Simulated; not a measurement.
### Question
Ag$_{2}$O in space group Pn-3m (No. 224; Ag on 4c, O on 2a) is relaxed with the unnamed program at the PBE level (PAW). What lattice parameters of the conventional cell result?

### Answer
a = 4.812 Å.

### Question
Is it a metal or does it have a gap at this level?

### Answer
No gap at this level.

Measured, for comparison: gap (eV) 1.20 [photoconductivity; temperature not stated; as given in Jiangang He, Cesare Franchini, Journal of Physics Condensed Matter (2017), arXiv:1706.08159] against 0.00 (no spin–orbit coupling); a (Å) 4.745 [0 K or low temperature; 15 K; as given in M. K. Gupta, R. Mittal, S. L. Chaplot et al., Journal of Applied Physics (2014), arXiv:1311.4701] against 4.812. The calculation is for a static lattice.

The cell was relaxed with PBE under the symmetry of its start. The run is not spin-polarised. Scalar-relativistic: spin–orbit coupling is off unless named, which matters more the heavier the elements.

Potentials: the later of the program's two PAW sets.
